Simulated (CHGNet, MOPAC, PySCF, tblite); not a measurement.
Lattice parameter a of zinc-blende BP: levels of theory against measurement

Reference value: 4.525 Å (measured, static lattice: zero-point anharmonic expansion removed; as tabulated in Mejia-Rodriguez and Trickey (2018), arXiv:1807.09216).

```
level (code)                                 value (Å)  error (%)
----------------------------------------  ------------  ---------
GFN2-xTB (tblite)                                4.566      +0.91
MNDO semi-empirical Hartree-Fock (MOPAC)         4.338      -4.13
CHGNet 0.3.0                                     4.541      +0.35
CHGNet-r²SCAN                                    4.532      +0.15
PBE (PySCF)                               4.548 ± 0.02      +0.51
PBE0 (PySCF)                              4.522 ± 0.02      -0.07
Hartree–Fock (PySCF)                      4.584 ± 0.02      +1.30
MP2 (PySCF)                               4.499 ± 0.02      -0.57
```

By the printed values PBE0 (-0.07 %) and CHGNet-r²SCAN (+0.15 %) lie nearest, but the bars of ± 0.02 Å are too wide to settle the order among these two, CHGNet 0.3.0, PBE and MP2. Among them MNDO semi-empirical Hartree-Fock (MOPAC) (-4.13 %) misses by most. Within 2 %: GFN2-xTB, CHGNet 0.3.0, CHGNet-r²SCAN, PBE, PBE0, Hartree–Fock, MP2.

A ± on a computed value is a rough bar: the spread of its extrapolation, a floor set from checks against published values, or a statistical error. GFN2-xTB, MNDO semi-empirical Hartree-Fock (MOPAC): the method was fitted mainly to molecules. GFN2-xTB, MNDO semi-empirical Hartree-Fock (MOPAC): the run uses a supercell at the zone centre in place of a k mesh.

Machine-learned potentials (CHGNet 0.3.0, CHGNet-r²SCAN) are trained on DFT data: a solid inside that data is no test of them.

Differences are worked out from the printed values.
